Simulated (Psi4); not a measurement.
# CH3F (SMILES CF) at r2SCAN/def2-TZVPP

What is the energy change on altering one bond length of CH3F at r2SCAN/def2-TZVPP? The job is set up through a Python script.

Program for the calculation: Psi4 1.11.

12 further runs of the same task are left out: 9 that didn't finish, 3 set aside as unsound or not needed.

**Measured values to compare with.**

From NIST CCCBDB, for the gas: dipole moment 1.85 D.

The results are compared with them further down.

## Step 1: The structure to begin with

CH3F: 5 atoms, total charge 0, spin state singlet. SMILES: `CF`. The shape is that of a PBE0-D4/def2-TZVP optimisation.

Bond lengths: C1–F2 1.376 Å, C1–H3 1.092 Å, C1–H4 1.092 Å, C1–H5 1.092 Å. Angles: F2–C1–H3 109.1°, F2–C1–H4 109.1°, F2–C1–H5 109.1°, H3–C1–H4 109.9°, H3–C1–H5 109.9°, H4–C1–H5 109.9°.

## Step 2: Energy and gradient at r2SCAN/def2-TZVPP

run.py

```python
import psi4

psi4.set_memory('1600 MB')
psi4.set_num_threads(1)
psi4.core.set_output_file('output.dat', False)

geom = psi4.geometry("""
0 1
C     -0.050700     0.032900     0.007800
F      1.094100    -0.710500    -0.168600
H     -0.918700    -0.626900    -0.058000
H     -0.104800     0.796000    -0.772000
H     -0.019800     0.508500     0.990700
symmetry c1
""")

psi4.set_options({
    'basis': 'def2-TZVPP',
    'puream': True,
    'e_convergence': 1e-09,
    'd_convergence': 1e-08,
    'scf_type': 'pk',
    'dft_radial_points': 99,
    'dft_spherical_points': 590,
})

energy_value = psi4.gradient("r2scan")
print('gradient / Eh bohr^-1')
print(energy_value.np.round(6))
```

Run with:

```console
$ python run.py
```

output.dat:

```text
[...]
  Running in c1 symmetry.
[...]
  Nuclear repulsion =   37.451250055602642
[...]
  Multiplicity = 1
[...]
  Nalpha       = 9
  Nbeta        = 9
[...]
    Number of basis functions: 104
[...]
   @RKS iter   1:  -139.59058914890372   -2.87534e-01   5.28911e-03 ADIIS/DIIS
[...]
   @RKS iter   9:  -139.73212662399322   -1.54046e-11   7.35374e-09 DIIS
[...]
    Orbital Energies [Eh]
    ---------------------
    Doubly Occupied:
       1A    -24.467387     2A    -10.103822     3A     -1.151391
       4A     -0.665463     5A     -0.455576     6A     -0.445164
       7A     -0.445147     8A     -0.307548     9A     -0.307538
[...]
  @RKS Final Energy:  -139.73212662399322
   => Energetics <=
    Nuclear Repulsion Energy =             37.4512500556026424
    One-Electron Energy =                -266.6756006785419117
    Two-Electron Energy =                 106.4374023354704661
    DFT Exchange-Correlation Energy =     -16.9451783365244459
    Empirical Dispersion Energy =           0.0000000000000000
    VV10 Nonlocal Energy =                  0.0000000000000000
    Total Energy =                       -139.7321266239932243
[...]
 Multipole Moments:
 ------------------------------------------------------------------------------------
     Multipole            Electronic (a.u.)      Nuclear  (a.u.)        Total (a.u.)
 ------------------------------------------------------------------------------------
 L = 1.  Multiply by 2.5417464519 to convert [e a0] to [Debye]
 Dipole X            :          2.4935300           -3.0609235           -0.5673935
 Dipole Y            :         -1.6194071            1.9878344            0.3684273
 Dipole Z            :         -0.3842023            0.4716312            0.0874289
 Magnitude           :                                                    0.6821422
[...]
  -Total Gradient:
     Atom            X                  Y                   Z
    ------   -----------------  -----------------  -----------------
       1        0.005352808967    -0.003546523954    -0.000815078428
       2       -0.005408211337     0.003513940019     0.000834982331
       3       -0.000126505100    -0.000125008606    -0.000017604840
       4        0.000004357186     0.000166121140    -0.000181538978
       5        0.000031486339     0.000088272261     0.000200595668
[...]
```

The script printed:

```text
gradient / Eh bohr^-1
[[ 5.353e-03 -3.547e-03 -8.150e-04]
 [-5.408e-03  3.514e-03  8.350e-04]
 [-1.270e-04 -1.250e-04 -1.800e-05]
 [ 4.000e-06  1.660e-04 -1.820e-04]
 [ 3.100e-05  8.800e-05  2.010e-04]]
```

It took 2.1 min on 1 thread of AMD EPYC, shared host; peak memory 0.68 GiB.

## Step 3: The distorted shape, same level

run.py

```python
import psi4

psi4.set_memory(1600000000)
psi4.set_num_threads(1)
psi4.set_output_file('ch3f.out', False)

geom = psi4.geometry("""
0 1
C     -0.06514075    -0.37041845     0.45679594
F      2.09821772    -1.77524085     0.12344825
H     -1.70542303    -1.61725974     0.33245196
H     -0.19804330     1.50422200    -1.45886857
H     -0.00674821     0.52833530     2.31420775
units au
symmetry c1
""")

options = {'basis': 'def2-TZVPP', 'reference': 'rks', 'puream': True, 'e_convergence': 1e-09, 'd_convergence': 1e-08, 'scf_type': 'pk', 'dft_radial_points': 99, 'dft_spherical_points': 590}
psi4.set_options(options)

energy_value, wavefunction = psi4.gradient("r2scan", return_wfn=True)
print('gradient / Eh bohr^-1')
print(energy_value.np.round(6))
print(f'energy = {wavefunction.energy():.10f} Eh')
for k, v in sorted(psi4.core.scalar_variables().items()):
    print(f'{k:45s} {v:18.10f}')
```

Run with:

```console
$ python run.py
```

ch3f.out:

```text
[...]
  Running in c1 symmetry.
[...]
  Nuclear repulsion =   36.431437632319401
[...]
  Multiplicity = 1
[...]
  Nalpha       = 9
  Nbeta        = 9
[...]
    Number of basis functions: 104
[...]
   @RKS iter   1:  -139.55736087739822   -3.28568e-01   5.08161e-03 DIIS/ADIIS
[...]
   @RKS iter  10:  -139.69587041065842   -3.44471e-11   6.97260e-09 DIIS
[...]
    Orbital Energies [Eh]
    ---------------------
    Doubly Occupied:
       1A    -24.478683     2A    -10.134178     3A     -1.160164
       4A     -0.653319     5A     -0.462084     6A     -0.451428
       7A     -0.422247     8A     -0.314310     9A     -0.294408
[...]
  @RKS Final Energy:  -139.69587041065842
   => Energetics <=
    Nuclear Repulsion Energy =             36.4314376323194011
    One-Electron Energy =                -264.5836866564587808
    Two-Electron Energy =                 105.3009067316447442
    DFT Exchange-Correlation Energy =     -16.8445281181637512
    Empirical Dispersion Energy =           0.0000000000000000
    VV10 Nonlocal Energy =                  0.0000000000000000
    Total Energy =                       -139.6958704106584150
[...]
 Multipole Moments:
 ------------------------------------------------------------------------------------
     Multipole            Electronic (a.u.)      Nuclear  (a.u.)        Total (a.u.)
 ------------------------------------------------------------------------------------
 L = 1.  Multiply by 2.5417464519 to convert [e a0] to [Debye]
 Dipole X            :          2.5417455           -3.0752392           -0.5334937
 Dipole Y            :         -1.9347442            2.1897627            0.2550185
 Dipole Z            :         -0.0841222            0.2652844            0.1811623
 Magnitude           :                                                    0.6184413
[...]
  -Total Gradient:
     Atom            X                  Y                   Z
    ------   -----------------  -----------------  -----------------
       1        0.000791079262    -0.048210630115     0.051447982206
       2        0.003798235343    -0.004013509693     0.001093252437
       3       -0.000310975924    -0.003159423296     0.005573169398
       4       -0.002946400816     0.060020969065    -0.062454347090
       5       -0.001419274031    -0.004544579330     0.004314360235
[...]
```

Standard output:

```text
gradient / Eh bohr^-1
[[ 0.000791 -0.048211  0.051448]
 [ 0.003798 -0.004014  0.001093]
 [-0.000311 -0.003159  0.005573]
 [-0.002946  0.060021 -0.062454]
 [-0.001419 -0.004545  0.004314]]
energy = -139.6958704107 Eh
CURRENT ENERGY                                   -139.6958704107
CURRENT REFERENCE ENERGY                         -139.6958704107
DD SOLVATION ENERGY                                 0.0000000000
DFT FUNCTIONAL TOTAL ENERGY                      -139.6958704107
DFT TOTAL ENERGY                                 -139.6958704107
DFT VV10 ENERGY                                     0.0000000000
DFT XC ENERGY                                     -16.8445281182
GRID ELECTRONS ALPHA                                9.0000000079
GRID ELECTRONS BETA                                 9.0000000079
GRID ELECTRONS TOTAL                               18.0000000158
NUCLEAR REPULSION ENERGY                           36.4314376323
ONE-ELECTRON ENERGY                              -264.5836866565
PCM POLARIZATION ENERGY                             0.0000000000
PE ENERGY                                           0.0000000000
SCF ITERATION ENERGY                             -139.6958704107
SCF ITERATIONS                                     10.0000000000
SCF TOTAL ENERGY                                 -139.6958704107
TWO-ELECTRON ENERGY                               105.3009067316
XC GRID RADIAL POINTS                              99.0000000000
XC GRID SPHERICAL POINTS                          590.0000000000
XC GRID TOTAL POINTS                           281934.0000000000
```

Run time: 2.1 min. Hardware: 1 thread of AMD EPYC, shared host; peak memory 0.68 GiB.

## Step 4: Outcome

Level: r2SCAN/def2-TZVPP.

| quantity | value |
| --- | --- |
| first shape: total energy | -139.73213 Eh |
| first shape: dipole moment | 1.73 D |
| first shape: HOMO energy | -8.37 eV |
| first shape: LUMO energy | 1.62 eV |
| first shape: HOMO–LUMO gap | 9.98 eV |
| first shape: largest force on an atom | 0.334 eV/Å |
| distorted shape: total energy | -139.69587 Eh |
| distorted shape: dipole moment | 1.57 D |
| distorted shape: HOMO energy | -8.01 eV |
| distorted shape: LUMO energy | 0.26 eV |
| distorted shape: HOMO–LUMO gap | 8.27 eV |
| distorted shape: largest force on an atom | 4.457 eV/Å |
| energy change with the C1–H4 bond stretched from 1.092 to 1.420 Å | 0.987 eV |

With the C1–H4 bond stretched from 1.092 to 1.420 Å the energy rises by 0.99 eV (95.2 kJ/mol). The first shape isn't relaxed at this level, so the change isn't measured from a minimum. The largest force (first shape) is 0.33 eV/Å: the shape isn't a stationary point for this species at this level. The measured dipole moment is 1.85 D (NIST CCCBDB); the computed value is 0.12 D (6 %) too low.
